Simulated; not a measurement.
# AlPH4 (triplet): correlated methods under varied settings at a displaced geometry (v1)

Aim: run AlPH4 (triplet) at one geometry under a spread of methods and options, and see what each costs and gives.

Program: an electronic-structure code, Gaussian basis. Level of theory: the settings change from run to run. These are calculated values, not measurements.

21 further runs of the same task are left out: 1 for a known fault of the program, 7 that didn't finish, 13 set aside as unsound or not needed. Runs told in other sessions of the task aren't counted.

### 1 The system

The geometry is a PBE0/def2-TZVP stationary point (not a proven minimum) with its atoms shifted at random (size 0.040 Å).

6 atoms, charge 0, spin multiplicity 3.

Atoms are counted from 1 here; the program's logs count them from 0.

Bond lengths: Al1–P2 2.454 Å, Al1–H3 1.636 Å, Al1–H4 1.584 Å, P2–H5 1.422 Å, P2–H6 1.458 Å. Angles: P2–Al1–H3 63.1°, P2–Al1–H4 109.6°, H3–Al1–H4 112.5°, Al1–P2–H5 108.2°, Al1–P2–H6 111.8°, H5–P2–H6 91.3°.

### 2 HF (UHF)/def2-mTZVP

in.yaml

```yaml
crystal:
  periodic: [false, false, false]
  atoms:
    - {symbol: Al, position_ang: [0.038279, -0.091360, 1.322886]}
    - {symbol: P, position_ang: [0.058252, 0.093658, -1.124389]}
    - {symbol: H, position_ang: [-1.162087, -0.852235, 0.512706]}
    - {symbol: H, position_ang: [-0.432239, 1.282370, 1.955119]}
    - {symbol: H, position_ang: [0.052051, -1.219787, -1.670433]}
    - {symbol: H, position_ang: [-1.272471, 0.357175, -1.657506]}
basis:
  gaussian: {orbitals: def2-mTZVP}
magnetization: {spin_polarized: true, initial_magnetization: 2}
hamiltonian: {xc: hf}
accuracy: high
output: {orbitals: {seedname: orbitals}}
```

Started as:

```console
dft run in.yaml --threads 1 --pin off --events-out ev --progress --plain --max-ram 2393MiB
```

Log:

```text
Functional definition: HF
  name "HF"
  cite "Fock, Z. Phys. 61, 126 (1930) doi:10.1007/BF01340294"
  parent pbe
  exchange = exact_x
  correlation = 0
1130 factors; integrals over basis functions are off by at most 3.9e-9 eV
mean field evaluation 1: about -15914.1783 eV, gradient 8.9e0 eV
mean field evaluation 2: about -15914.2653 eV, gradient 9.0e0 eV
mean field evaluation 4: about -15915.5332 eV, gradient 8.5e-1 eV
mean field evaluation 8: about -15915.5589 eV, gradient 9.0e-2 eV
mean field evaluation 16: about -15915.5593 eV, gradient 2.3e-8 eV
mean field -15915.55932864 eV, -584.8860173741 hartree, gradient 2.4e-8 eV, S^2 2.015889; 0 other end points of the search recorded, 0 dependent functions left out
reference -15915.55932864 eV, -584.8860173741 hartree; 17, 15 occupied and 39, 41 virtual orbitals, 1130 factors
Total energy: -15915.55932864 eV, -584.8860173741 hartree
```

Run time: 0.88 s. Hardware: 1 thread of Arm Neoverse V2, shared host.

From the report: ⟨S²⟩ of the determinant 2.016 (pure triplet: 2.00).

### 3 CCSD(T)/cc-pVDZ

Changes to in.yaml since step 2:

```diff
@@ -10,6 +10,5 @@
 basis:
-  gaussian: {orbitals: def2-mTZVP}
-magnetization: {spin_polarized: true, initial_magnetization: 2}
-hamiltonian: {xc: hf}
-accuracy: high
-output: {orbitals: {seedname: orbitals}}
+  gaussian: {orbitals: cc-pVDZ}
+magnetization: {spin_polarized: false, initial_magnetization: 2}
+hamiltonian: {xc: {name: PBE0}}
+correlation: {method: ccsd_t, electrons: valence}
```

Same command.

Log (excerpt; [...] marks lines left out):

```text
Functional definition: PBE0
  name "PBE0"
  cite "Adamo & Barone, J. Chem. Phys. 110, 6158 (1999) doi:10.1063/1.478522"
  cite "Perdew, Burke & Ernzerhof, Phys. Rev. Lett. 77, 3865 (1996) doi:10.1103/PhysRevLett.77.3865"
  parent pbe
[...]
545 factors; integrals over basis functions are off by at most 1.2e-3 eV
[...]
mean field -15941.13903229 eV, -585.8260541446 hartree, gradient 2.5e-6 eV, S^2 2.000000; 0 other end points of the search recorded, 0 dependent functions left out
[...]
10 core orbitals not correlated: weight in the atoms' cores, before any rotation towards them, 1.000 or more for the frozen orbitals, at most 0.000 for the correlated occupied ones
reference -15915.14950425 eV, -584.8709566055 hartree; 7, 5 occupied and 39, 41 virtual orbitals, 545 factors
second order -5.25339096 eV of doubles, -0.29186431 eV of singles
cycle   1  -6.21265664 eV  change   -6.7e-1 eV  update   6.6e-2
[...]
cycle  10  -6.48513538 eV  change    5.3e-7 eV  update   1.0e-5
perturbative correction -0.18849492 eV, -0.0069270605 hartree
Total energy: -15921.82313455 eV, -585.1162079954 hartree
```

Wall time 3.5 s (1 thread of Arm Neoverse V2, shared host).

From the report: correlation -6.6736 eV; T1 0.022; largest double amplitude 0.03. The orbitals are Kohn-Sham ones, so correlation energy and T1 don't compare with those on Hartree-Fock orbitals.

### 4 MP2 on ROHF/STO-3G

Changes to in.yaml since step 3:

```diff
@@ -10,5 +10,6 @@
 basis:
-  gaussian: {orbitals: cc-pVDZ}
+  gaussian: {orbitals: STO-3G}
 magnetization: {spin_polarized: false, initial_magnetization: 2}
-hamiltonian: {xc: {name: PBE0}}
-correlation: {method: ccsd_t, electrons: valence}
+correlation: {method: mp2, electrons: valence}
+scf: {lower_state_search: full}
+output: {forces: true}
```

The command is unchanged.

Log (excerpt; [...] marks lines left out):

```text
Functional definition: HF
  name "HF"
  cite "Fock, Z. Phys. 61, 126 (1930) doi:10.1007/BF01340294"
  parent pbe
[...]
242 factors; integrals over basis functions are off by at most 3.6e-5 eV
[...]
mean field -15730.80063083 eV, -578.0962604632 hartree, gradient 3.0e-6 eV, S^2 2.000000; 5 other end points of the search recorded, 0 dependent functions left out
10 core orbitals not correlated: weight in the atoms' cores, before any rotation towards them, 0.999 or more for the frozen orbitals, at most 0.000 for the correlated occupied ones
reference -15730.80063083 eV, -578.0962604632 hartree; 7, 5 occupied and 5, 7 virtual orbitals, 242 factors
second order -1.60335850 eV of doubles, -0.03858046 eV of singles
[...]
Total energy: -15732.44256979 eV, -578.1566006071 hartree
Atom 0 at     0.038279    -0.091360     1.322886 Å, force    -1.446889     0.275995    -0.399560 eV/Å
Atom 1 at     0.058252     0.093658    -1.124389 Å, force    -1.065339     0.101676    -1.416250 eV/Å
Atom 2 at    -1.162087    -0.852235     0.512706 Å, force     0.609204     0.379693     1.454956 eV/Å
Atom 3 at    -0.432239     1.282370     1.955119 Å, force     0.342727    -1.213346    -0.815886 eV/Å
Atom 4 at     0.052051    -1.219787    -1.670433 Å, force     0.169021     0.546617     0.461374 eV/Å
Atom 5 at    -1.272471     0.357175    -1.657506 Å, force     1.391277    -0.090635     0.715366 eV/Å
Dipole moment:     0.285189    -0.175974    -0.217094 e Å
```

It took 0.36 s on 1 thread of Arm Neoverse V2, shared host.

### 5 BCCD(T)/6-31G

Changes to in.yaml since step 4:

```diff
@@ -10,6 +10,5 @@
 basis:
-  gaussian: {orbitals: STO-3G}
-magnetization: {spin_polarized: false, initial_magnetization: 2}
-correlation: {method: mp2, electrons: valence}
-scf: {lower_state_search: full}
-output: {forces: true}
+  gaussian: {orbitals: 6-31G}
+magnetization: {spin_polarized: true, initial_magnetization: 2}
+hamiltonian: {xc: {name: PBE}}
+correlation: {method: bccd_t, electrons: valence}
```

Same command.

Log (excerpt; [...] marks lines left out):

```text
Functional definition: PBE
  name "PBE"
  cite "Perdew, Burke & Ernzerhof, Phys. Rev. Lett. 77, 3865 (1996) doi:10.1103/PhysRevLett.77.3865"
  parent pbe
[...]
406 factors; integrals over basis functions are off by at most 2.5e-4 eV
[...]
mean field -15937.50483250 eV, -585.6924997657 hartree, gradient 2.8e-6 eV, S^2 2.001660; 0 other end points of the search recorded, 0 dependent functions left out
10 core orbitals not correlated: weight in the atoms' cores, before any rotation towards them, 1.000 or more for the frozen orbitals, at most 0.000 for the correlated occupied ones
reference -15912.33524606 eV, -584.7675345244 hartree; 7, 5 occupied and 17, 19 virtual orbitals, 406 factors
second order -2.62587068 eV of doubles, -0.28181046 eV of singles
cycle   1  -3.41897035 eV  change   -5.2e-1 eV  update   6.2e-2
[...]
cycle  10  -3.66797019 eV  change    1.1e-6 eV  update   1.3e-5
perturbative correction -0.05940104 eV, -0.0021829479 hartree
Total energy: -15916.06261728 eV, -584.9045128905 hartree
```

Wall time 1.5 s (1 thread of Arm Neoverse V2, shared host).

From the report: ⟨S²⟩ of the determinant 2.002 (pure triplet: 2.00); correlation -3.7274 eV; largest double amplitude 0.04.

### 6 CASSCF(4,5)/6-31G*

Changes to in.yaml since step 5:

```diff
@@ -10,5 +10,6 @@
 basis:
-  gaussian: {orbitals: 6-31G}
-magnetization: {spin_polarized: true, initial_magnetization: 2}
-hamiltonian: {xc: {name: PBE}}
-correlation: {method: bccd_t, electrons: valence}
+  gaussian: {orbitals: "6-31G*"}
+magnetization: {spin_polarized: false, initial_magnetization: 2}
+correlation: {active_space: {window: {electrons: 4, orbitals: 5}}}
+accuracy: high
+scf: {lower_state_search: off}
```

Same command.

Log:

```text
Functional definition: HF
  name "HF"
  cite "Fock, Z. Phys. 61, 126 (1930) doi:10.1007/BF01340294"
  parent pbe
  exchange = exact_x
  correlation = 0
these checks for a lower state are left out or cut short: stability, starts, cluster_reference, orbital_swaps, neighbouring_geometries, increment
951 factors; integrals over basis functions are off by at most 4.1e-9 eV
mean field evaluation 1: about -15913.3925 eV, gradient 1.0e1 eV
mean field evaluation 2: about -15913.4316 eV, gradient 1.0e1 eV
mean field evaluation 4: about -15914.4842 eV, gradient 7.4e-1 eV
mean field evaluation 8: about -15914.4966 eV, gradient 1.6e-1 eV
mean field -15914.49796812 eV, -584.8470130943 hartree, gradient 9.0e-8 eV, S^2 2.000000; 0 other end points of the search recorded, 0 dependent functions left out
reference -15914.49796812 eV, -584.8470130943 hartree; 17, 15 occupied and 29, 31 virtual orbitals, 951 factors
state -15915.01220341 eV, -584.8659108928 hartree
Total energy: -15915.01220341 eV, -584.8659108928 hartree
Checks for a lower state left out: stability, starts, cluster_reference, orbital_swaps, neighbouring_geometries, increment
```

Wall time 1.1 s (1 thread of Arm Neoverse V2, shared host).

From the report: 100 determinants; active occupations 1.97, 1.00, 1.00, 0.02, 0.01.

### 7 CCSD(T)/def2-mTZVP

Changes to in.yaml since step 6:

```diff
@@ -10,6 +10,7 @@
 basis:
-  gaussian: {orbitals: "6-31G*"}
+  gaussian: {orbitals: def2-mTZVP}
 magnetization: {spin_polarized: false, initial_magnetization: 2}
-correlation: {active_space: {window: {electrons: 4, orbitals: 5}}}
-accuracy: high
-scf: {lower_state_search: off}
+hamiltonian: {xc: {name: B3LYP}}
+correlation: {method: ccsd_t, electrons: outside_noble_gas, diis_vectors: 2}
+scf: {lower_state_search: light}
+output: {forces: true}
```

Launched as before.

Log (excerpt; [...] marks lines left out):

```text
Functional definition: B3LYP
  name "B3LYP"
  cite "Stephens, Devlin, Chabalowski & Frisch, J. Phys. Chem. 98, 11623 (1994) doi:10.1021/j100096a001"
  cite "Becke, Phys. Rev. A 38, 3098 (1988) doi:10.1103/PhysRevA.38.3098"
  cite "Lee, Yang & Parr, Phys. Rev. B 37, 785 (1988) doi:10.1103/PhysRevB.37.785"
  cite "Vosko, Wilk & Nusair, Can. J. Phys. 58, 1200 (1980) doi:10.1139/p80-159"
[...]
513 factors; integrals over basis functions are off by at most 7.9e-4 eV
[...]
mean field -15949.17850876 eV, -586.1214994554 hartree, gradient 3.1e-6 eV, S^2 2.000000; 0 other end points of the search recorded, 0 dependent functions left out
10 core orbitals not correlated: weight in the atoms' cores, before any rotation towards them, 1.000 or more for the frozen orbitals, at most 0.000 for the correlated occupied ones
reference -15914.90810131 eV, -584.8620852109 hartree; 7, 5 occupied and 39, 41 virtual orbitals, 513 factors
second order -4.25433419 eV of doubles, -0.35138982 eV of singles
cycle   1  -5.11402486 eV  change   -5.1e-1 eV  update   6.9e-2
[...]
cycle  15  -5.39293894 eV  change    3.2e-7 eV  update   1.5e-6
perturbative correction -0.16826290 eV, -0.0061835477 hartree
[...]
Total energy: -15920.46930315 eV, -585.0664556091 hartree
Atom 0 at     0.038279    -0.091360     1.322886 Å, force     0.133542    -0.142819     0.143433 eV/Å
Atom 1 at     0.058252     0.093658    -1.124389 Å, force    -0.573277     0.146982    -0.890844 eV/Å
Atom 2 at    -1.162087    -0.852235     0.512706 Å, force    -0.341979    -0.340212     0.111817 eV/Å
Atom 3 at    -0.432239     1.282370     1.955119 Å, force    -0.006791     0.264029     0.103905 eV/Å
Atom 4 at     0.052051    -1.219787    -1.670433 Å, force     0.248377    -0.064842     0.166313 eV/Å
Atom 5 at    -1.272471     0.357175    -1.657506 Å, force     0.540128     0.136861     0.365375 eV/Å
Dipole moment:     0.032222    -0.105560    -0.307453 e Å
```

Run time: 9 s. Hardware: 1 thread of Arm Neoverse V2, shared host.

From the report: correlation -5.5612 eV; T1 0.020; largest double amplitude 0.03. The orbitals are Kohn-Sham ones, so correlation energy and T1 don't compare with those on Hartree-Fock orbitals.

### 8 All runs side by side

Where basis and cores are those of an earlier UCCSDT(Q)/cc-pVDZ run (-15921.9356 eV), and the records show the same count of frozen orbitals and kind of state, the miss against it is given; a blank cell means that this couldn't be shown.

| level | correlated | functions | energy (eV) | from UCCSDT(Q) (meV) | time |
| --- | --- | --- | --- | --- | --- |
| HF (UHF)/def2-mTZVP |  | 56 | -15915.5593 |  | 0.88 s |
| CCSD(T)/cc-pVDZ (on PBE0 orbitals) | valence | 56 | -15921.8231 | 112.5 | 3.5 s |
| MP2 on ROHF/STO-3G | valence | 22 | -15732.4426 |  | 0.36 s |
| BCCD(T)/6-31G (on PBE orbitals) | valence | 34 | -15916.0626 |  | 1.5 s |
| CASSCF(4,5)/6-31G* |  | 46 | -15915.0122 |  | 1.1 s |
| CCSD(T)/def2-mTZVP (on B3LYP orbitals) | outside noble gas | 56 | -15920.4693 |  | 9 s |

### 9 What came out

| quantity | value |
| --- | --- |
| runs | 6 |
| quickest | MP2 on ROHF/STO-3G, 0.36 s |
| slowest | CCSD(T)/def2-mTZVP (on B3LYP orbitals), 9 s |

Total energies in different bases, with other cores or another treatment of relativity can't be set against each other. CCSD(T)/def2-mTZVP (on B3LYP orbitals) took 25 times as long as MP2 on ROHF/STO-3G; the jobs differ in more than the method. Cores frozen from Kohn-Sham orbitals shift the total energy.
